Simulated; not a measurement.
# MgSiH2 (singlet): one geometry, many settings at distance Si1–H3 = 3.362 Å, part 2 of 2

Gaussian basis; the settings change from run to run. The steps go on from the part before.

## 5. CCSD(T) on UHF/6-31G

File in.yaml:

```yaml
crystal:
  periodic: [false, false, false]
  atoms:
    - {symbol: Si, position_ang: [0.000000, -0.109657, 1.273786]}
    - {symbol: Mg, position_ang: [0.000000, -0.007880, -1.395166]}
    - {symbol: H, position_ang: [0.000000, 3.252326, 1.263049]}
    - {symbol: H, position_ang: [0.000000, -0.006798, -3.113781]}
basis:
  gaussian: {orbitals: 6-31G}
magnetization: {spin_polarized: true, initial_magnetization: 0}
correlation: {method: ccsd_t, electrons: outside_noble_gas}
accuracy: high
```

The run is started by

```
> dft run in.yaml --threads 1 --pin off --events-out ev --progress --plain --max-ram 2393MiB
```

Output:

```text
Functional definition: HF
  name "HF"
  cite "Fock, Z. Phys. 61, 126 (1930) doi:10.1007/BF01340294"
  parent pbe
  exchange = exact_x
  correlation = 0
640 factors; integrals over basis functions are off by at most 3.2e-9 eV
mean field evaluation 1: about -13314.8731 eV, gradient 1.1e1 eV
mean field evaluation 2: about -13314.9051 eV, gradient 1.1e1 eV
mean field evaluation 4: about -13317.4440 eV, gradient 1.4e0 eV
mean field evaluation 8: about -13317.4973 eV, gradient 8.9e-4 eV
mean field evaluation 16: about -13317.4973 eV, gradient 1.7e-4 eV
mean field evaluation 32: about -13319.5061 eV, gradient 4.3e-2 eV
mean field evaluation 64: about -13319.5062 eV, gradient 7.8e-6 eV
mean field evaluation 96: about -13316.2966 eV, gradient 8.5e0 eV
mean field evaluation 128: about -13316.3753 eV, gradient 9.6e0 eV
mean field evaluation 160: about -13318.2252 eV, gradient 2.0e-1 eV
mean field evaluation 192: about -13319.1951 eV, gradient 3.3e-6 eV
mean field evaluation 224: about -13319.5062 eV, gradient 4.5e-8 eV
mean field evaluation 256: about -13318.3214 eV, gradient 6.9e-1 eV
mean field evaluation 288: about -13319.5154 eV, gradient 1.4e0 eV
mean field evaluation 320: about -13319.6438 eV, gradient 2.4e-1 eV
mean field evaluation 352: about -13319.2282 eV, gradient 9.6e-1 eV
mean field evaluation 384: about -13318.6826 eV, gradient 2.7e0 eV
mean field evaluation 416: about -13319.5847 eV, gradient 3.6e-1 eV
mean field evaluation 448: about -13319.4170 eV, gradient 5.2e-1 eV
mean field evaluation 480: about -13319.6030 eV, gradient 3.4e-2 eV
mean field evaluation 512: about -13319.6142 eV, gradient 3.2e-2 eV
mean field evaluation 544: about -13317.4944 eV, gradient 5.2e0 eV
mean field evaluation 576: about -13319.6130 eV, gradient 7.1e-1 eV
mean field evaluation 608: about -13319.6510 eV, gradient 1.0e-1 eV
mean field evaluation 640: about -13319.6541 eV, gradient 4.1e-2 eV
mean field evaluation 672: about -13319.4633 eV, gradient 2.2e-1 eV
mean field evaluation 704: about -13319.4207 eV, gradient 4.9e-1 eV
mean field evaluation 736: about -13319.3649 eV, gradient 6.0e-1 eV
mean field evaluation 768: about -13319.3069 eV, gradient 5.5e-1 eV
mean field evaluation 800: about -13318.0336 eV, gradient 3.5e0 eV
mean field evaluation 832: about -13319.6298 eV, gradient 2.1e-1 eV
mean field evaluation 864: about -13318.0804 eV, gradient 7.6e-1 eV
mean field evaluation 896: about -13316.4429 eV, gradient 5.9e0 eV
mean field evaluation 928: about -13314.9683 eV, gradient 6.0e0 eV
mean field evaluation 960: about -13319.0275 eV, gradient 1.8e-1 eV
mean field evaluation 992: about -13318.2233 eV, gradient 8.5e-3 eV
mean field evaluation 1024: about -13319.1951 eV, gradient 2.5e-3 eV
mean field evaluation 1056: about -13317.3183 eV, gradient 1.2e-2 eV
mean field evaluation 1088: about -13316.2728 eV, gradient 1.6e0 eV
mean field evaluation 1120: about -13316.6805 eV, gradient 4.5e-2 eV
mean field evaluation 1152: about -13316.8026 eV, gradient 2.1e-3 eV
mean field evaluation 1184: about -13315.8774 eV, gradient 1.8e-3 eV
mean field evaluation 1216: about -13316.0763 eV, gradient 3.2e0 eV
mean field evaluation 1248: about -13315.7749 eV, gradient 6.9e0 eV
mean field evaluation 1280: about -13315.0791 eV, gradient 3.6e-1 eV
mean field evaluation 1312: about -13316.0206 eV, gradient 3.9e0 eV
mean field evaluation 1344: about -13315.8794 eV, gradient 2.8e0 eV
mean field evaluation 1376: about -13319.0193 eV, gradient 2.8e-3 eV
mean field evaluation 1408: about -13317.3183 eV, gradient 9.6e-4 eV
mean field evaluation 1440: about -13315.9407 eV, gradient 2.2e-2 eV
mean field evaluation 1472: about -13318.1555 eV, gradient 6.6e-2 eV
mean field evaluation 1504: about -13319.2895 eV, gradient 1.1e-1 eV
mean field evaluation 1536: about -13319.0193 eV, gradient 1.8e-2 eV
mean field evaluation 1568: about -13319.4632 eV, gradient 1.0e-2 eV
mean field evaluation 1600: about -13319.1951 eV, gradient 5.0e-4 eV
mean field evaluation 1632: about -13316.5256 eV, gradient 3.6e0 eV
mean field evaluation 1664: about -13316.8039 eV, gradient 1.1e-1 eV
mean field evaluation 1696: about -13315.2211 eV, gradient 2.7e0 eV
mean field evaluation 1728: about -13319.6405 eV, gradient 9.5e-2 eV
mean field evaluation 1760: about -13319.3764 eV, gradient 1.4e0 eV
mean field evaluation 1792: about -13319.4995 eV, gradient 6.4e-1 eV
mean field evaluation 1824: about -13319.6494 eV, gradient 6.1e-2 eV
mean field evaluation 1856: about -13319.2841 eV, gradient 2.2e-4 eV
mean field evaluation 1888: about -13319.4632 eV, gradient 1.6e-4 eV
mean field -13319.66032228 eV, -489.4884884539 hartree, gradient 2.0e-8 eV, S^2 1.553007; 34 other end points of the search recorded, 0 dependent functions left out
determinant -13319.66032228 eV, -489.4884884539 hartree, with singles and doubles -13321.32872875 eV, -489.5498012608 hartree
determinant -13319.60940670 eV, -489.4866173406 hartree, with singles and doubles -13321.25259432 eV, -489.5470033720 hartree
determinant -13319.60153510 eV, -489.4863280646 hartree, with singles and doubles -13321.24749621 eV, -489.5468160197 hartree
determinant -13319.46321753 eV, -489.4812449877 hartree, with singles and doubles -13321.22793707 eV, -489.5460972346 hartree
determinant -13319.28405707 eV, -489.4746609624 hartree, with singles and doubles -13321.07400174 eV, -489.5404402157 hartree
determinant -13319.19511461 eV, -489.4713923872 hartree, with singles and doubles -13321.13332371 eV, -489.5426202579 hartree
determinant -13319.01928779 eV, -489.4649308706 hartree, with singles and doubles -13320.93241604 eV, -489.5352370373 hartree
determinant -13318.22326055 eV, -489.4356774094 hartree, with singles and doubles -13320.01162716 eV, -489.5013986699 hartree
determinant -13318.15506879 eV, -489.4331714082 hartree, with singles and doubles -13319.96495050 eV, -489.4996833344 hartree
determinant -13317.31830686 eV, -489.4024209746 hartree, with singles and doubles -13320.63205443 eV, -489.5241989517 hartree
determinant -13316.80255132 eV, -489.3834673082 hartree, with singles and doubles -13318.65382930 eV, -489.4515005191 hartree
determinant -13316.68098215 eV, -489.3789997235 hartree, with singles and doubles -13318.54211267 eV, -489.4473950085 hartree
determinant -13319.66032228 eV, -489.4884884539 hartree, with singles and doubles -13321.41536789 eV, -489.5529851902 hartree
determinant -13319.60940670 eV, -489.4866173406 hartree, with singles and doubles -13321.31708753 eV, -489.5493734537 hartree
determinant -13319.60153510 eV, -489.4863280646 hartree, with singles and doubles -13321.31462789 eV, -489.5492830637 hartree
determinant -13319.46321753 eV, -489.4812449877 hartree, with singles and doubles -13321.22807027 eV, -489.5461021299 hartree
determinant -13319.28405707 eV, -489.4746609624 hartree, with singles and doubles -13321.26780902 eV, -489.5475625019 hartree
determinant -13319.19511461 eV, -489.4713923872 hartree, with singles and doubles -13321.32303209 eV, -489.5495919122 hartree
determinant -13319.01928779 eV, -489.4649308706 hartree, with singles and doubles -13321.10640944 eV, -489.5416311766 hartree
determinant -13319.50618580 eV, -489.4828240427 hartree, with singles and doubles -13321.30414617 eV, -489.5488978674 hartree
determinant -13319.50618580 eV, -489.4828240427 hartree, with singles and doubles -13321.37095446 eV, -489.5513530267 hartree
determinant -13317.49731097 eV, -489.4089992541 hartree, with singles and doubles -13321.33991085 eV, -489.5502121952 hartree
determinant -13317.49731097 eV, -489.4089992541 hartree, with singles and doubles -13321.31563676 eV, -489.5493201390 hartree
10 core orbitals not correlated: weight in the atoms' cores, before any rotation towards them, 1.000 or more for the frozen orbitals, at most 0.000 for the correlated occupied ones
reference -13319.66032228 eV, -489.4884884539 hartree; 4, 4 occupied and 16, 16 virtual orbitals, 640 factors
second order -1.06478907 eV of doubles, -0.00000000 eV of singles
cycle   1  -1.75504549 eV  change    1.2e-7 eV  update   7.5e-6
cycle   2  -1.75504470 eV  change    7.8e-7 eV  update   7.1e-6
cycle   3  -1.75504357 eV  change    1.1e-6 eV  update   6.4e-6
cycle   4  -1.75504221 eV  change    1.4e-6 eV  update   5.8e-6
cycle   5  -1.75504271 eV  change   -5.1e-7 eV  update   5.1e-6
cycle   6  -1.75504444 eV  change   -1.7e-6 eV  update   5.0e-6
cycle   7  -1.75504686 eV  change   -2.4e-6 eV  update   4.1e-6
cycle   8  -1.75504924 eV  change   -2.4e-6 eV  update   3.4e-6
cycle   9  -1.75505320 eV  change   -4.0e-6 eV  update   3.0e-6
cycle  10  -1.75505629 eV  change   -3.1e-6 eV  update   2.4e-6
cycle  11  -1.75505760 eV  change   -1.3e-6 eV  update   2.0e-6
cycle  12  -1.75505812 eV  change   -5.3e-7 eV  update   1.7e-6
cycle  13  -1.75505854 eV  change   -4.2e-7 eV  update   1.5e-6
cycle  14  -1.75505877 eV  change   -2.3e-7 eV  update   1.2e-6
cycle  15  -1.75505879 eV  change   -1.7e-8 eV  update   1.0e-6
cycle  16  -1.75505852 eV  change    2.7e-7 eV  update   8.3e-7
cycle  17  -1.75505832 eV  change    2.0e-7 eV  update   6.9e-7
cycle  18  -1.75505808 eV  change    2.5e-7 eV  update   6.4e-7
cycle  19  -1.75505796 eV  change    1.1e-7 eV  update   5.7e-7
cycle  20  -1.75505795 eV  change    1.4e-8 eV  update   5.0e-7
cycle  21  -1.75505791 eV  change    3.6e-8 eV  update   4.4e-7
cycle  22  -1.75505775 eV  change    1.6e-7 eV  update   4.2e-7
cycle  23  -1.75505747 eV  change    2.8e-7 eV  update   3.8e-7
cycle  24  -1.75505708 eV  change    3.9e-7 eV  update   3.5e-7
cycle  25  -1.75505652 eV  change    5.6e-7 eV  update   3.2e-7
cycle  26  -1.75505603 eV  change    4.8e-7 eV  update   2.7e-7
cycle  27  -1.75505574 eV  change    2.9e-7 eV  update   2.4e-7
cycle  28  -1.75505537 eV  change    3.7e-7 eV  update   2.2e-7
cycle  29  -1.75505506 eV  change    3.1e-7 eV  update   1.9e-7
cycle  30  -1.75505482 eV  change    2.4e-7 eV  update   1.6e-7
cycle  31  -1.75505468 eV  change    1.4e-7 eV  update   1.4e-7
cycle  32  -1.75505452 eV  change    1.5e-7 eV  update   1.3e-7
cycle  33  -1.75505436 eV  change    1.7e-7 eV  update   1.1e-7
cycle  34  -1.75505422 eV  change    1.3e-7 eV  update   1.0e-7
cycle  35  -1.75505408 eV  change    1.4e-7 eV  update   9.4e-8
cycle  36  -1.75505397 eV  change    1.1e-7 eV  update   8.5e-8
cycle  37  -1.75505390 eV  change    7.0e-8 eV  update   7.7e-8
cycle  38  -1.75505386 eV  change    4.0e-8 eV  update   7.0e-8
cycle  39  -1.75505386 eV  change    3.3e-9 eV  update   6.4e-8
cycle  40  -1.75505388 eV  change   -2.5e-8 eV  update   5.8e-8
cycle  41  -1.75505391 eV  change   -3.1e-8 eV  update   5.2e-8
cycle  42  -1.75505393 eV  change   -2.3e-8 eV  update   4.7e-8
cycle  43  -1.75505394 eV  change   -2.3e-9 eV  update   4.2e-8
cycle  44  -1.75505393 eV  change    7.0e-9 eV  update   3.8e-8
cycle  45  -1.75505392 eV  change    7.3e-9 eV  update   3.5e-8
cycle  46  -1.75505392 eV  change   -1.0e-9 eV  update   3.3e-8
cycle  47  -1.75505393 eV  change   -8.3e-9 eV  update   3.0e-8
cycle  48  -1.75505394 eV  change   -1.1e-8 eV  update   2.8e-8
cycle  49  -1.75505396 eV  change   -2.2e-8 eV  update   2.7e-8
cycle  50  -1.75505400 eV  change   -3.9e-8 eV  update   2.5e-8
cycle  51  -1.75505404 eV  change   -3.8e-8 eV  update   2.3e-8
cycle  52  -1.75505407 eV  change   -3.0e-8 eV  update   2.0e-8
cycle  53  -1.75505409 eV  change   -1.7e-8 eV  update   1.8e-8
cycle  54  -1.75505410 eV  change   -8.0e-9 eV  update   1.6e-8
cycle  55  -1.75505410 eV  change   -7.5e-9 eV  update   1.4e-8
cycle  56  -1.75505411 eV  change   -9.5e-9 eV  update   1.2e-8
cycle  57  -1.75505413 eV  change   -1.2e-8 eV  update   1.1e-8
cycle  58  -1.75505414 eV  change   -1.0e-8 eV  update   9.8e-9
cycle  59  -1.75505415 eV  change   -1.4e-8 eV  update   8.8e-9
cycle  60  -1.75505417 eV  change   -1.5e-8 eV  update   7.6e-9
cycle  61  -1.75505417 eV  change   -7.4e-9 eV  update   6.8e-9
cycle  62  -1.75505418 eV  change   -5.7e-9 eV  update   6.5e-9
cycle  63  -1.75505418 eV  change   -2.1e-9 eV  update   6.2e-9
cycle  64  -1.75505418 eV  change   -1.6e-9 eV  update   5.9e-9
cycle  65  -1.75505418 eV  change   -2.5e-9 eV  update   5.7e-9
cycle  66  -1.75505419 eV  change   -2.7e-9 eV  update   5.3e-9
cycle  67  -1.75505419 eV  change   -2.8e-9 eV  update   4.9e-9
cycle  68  -1.75505419 eV  change   -1.8e-9 eV  update   4.5e-9
cycle  69  -1.75505419 eV  change   -2.9e-9 eV  update   4.2e-9
cycle  70  -1.75505420 eV  change   -2.3e-9 eV  update   3.7e-9
cycle  71  -1.75505420 eV  change   -1.7e-9 eV  update   3.4e-9
cycle  72  -1.75505420 eV  change   1.7e-10 eV  update   3.0e-9
cycle  73  -1.75505420 eV  change    1.1e-9 eV  update   2.7e-9
cycle  74  -1.75505420 eV  change    1.5e-9 eV  update   2.6e-9
cycle  75  -1.75505419 eV  change    1.7e-9 eV  update   2.3e-9
cycle  76  -1.75505419 eV  change    1.3e-9 eV  update   2.1e-9
cycle  77  -1.75505419 eV  change    1.5e-9 eV  update   1.9e-9
cycle  78  -1.75505419 eV  change    1.1e-9 eV  update   1.8e-9
cycle  79  -1.75505419 eV  change   9.1e-10 eV  update   1.7e-9
cycle  80  -1.75505419 eV  change   8.2e-10 eV  update   1.6e-9
cycle  81  -1.75505419 eV  change    1.0e-9 eV  update   1.5e-9
cycle  82  -1.75505419 eV  change    1.2e-9 eV  update   1.4e-9
cycle  83  -1.75505418 eV  change    1.8e-9 eV  update   1.3e-9
cycle  84  -1.75505418 eV  change    2.7e-9 eV  update   1.2e-9
cycle  85  -1.75505418 eV  change    2.3e-9 eV  update  9.9e-10
cycle  86  -1.75505418 eV  change    1.4e-9 eV  update  8.6e-10
cycle  87  -1.75505418 eV  change   9.9e-10 eV  update  7.9e-10
cycle  88  -1.75505418 eV  change   6.7e-10 eV  update  7.4e-10
cycle  89  -1.75505418 eV  change   8.0e-10 eV  update  6.8e-10
perturbative correction -0.11004184 eV, -0.0040439629 hartree
WARN: the results are in doubt because among natural orbitals the method converges to other amplitudes
Total energy: -13321.52541830 eV, -489.5570294682 hartree
In doubt: among natural orbitals the method converges to other amplitudes
```

Wall time 13 s (1 thread of Arm Neoverse V1, shared host).

From the report: ⟨S²⟩ of the determinant 1.553 (pure singlet: 0.00); correlation -1.8651 eV; T1 0.062; largest double amplitude 0.26. The determinant of CCSD(T) (⟨S²⟩ 1.55) is far from a pure spin state, so its energy mixes those of several spin states; high orders of coupled cluster remove much of that, low ones don't. The program marks this result as in doubt; its last lines say why.

## 6. All runs side by side

Where basis and cores are those of an earlier FCI/6-31G run (-13321.5058 eV), and the records show the same count of frozen orbitals and kind of state, the miss against it is given; a blank cell means that this couldn't be shown. † marks a result that the program doubts.

```
                    level         correlated  functions  energy (eV)  from FCI (meV)   time
       MP2 on RHF/cc-pVDZ            valence         46  -13322.4479                  1.1 s
        MP2 on UHF/6-31G*            valence         42  -13322.2354                  2.7 s
CCSD(T) on RHF/def2-SVP †  outside noble gas         46  -13319.7794                  3.2 s
   CCSD(T) on UHF/6-31G †  outside noble gas         30  -13321.5254           -19.6   13 s
```

## 7. Results

What follows sums up all 2 parts.

```
quantity                         value
    runs                             4
quickest     MP2 on RHF/cc-pVDZ, 1.1 s
 slowest  CCSD(T) on UHF/6-31G †, 13 s
```

**Reading.** Total energies in different bases, with other cores or another treatment of relativity can't be set against each other. CCSD(T) on UHF/6-31G † took 12 times as long as MP2 on RHF/cc-pVDZ; the jobs differ in more than the method.
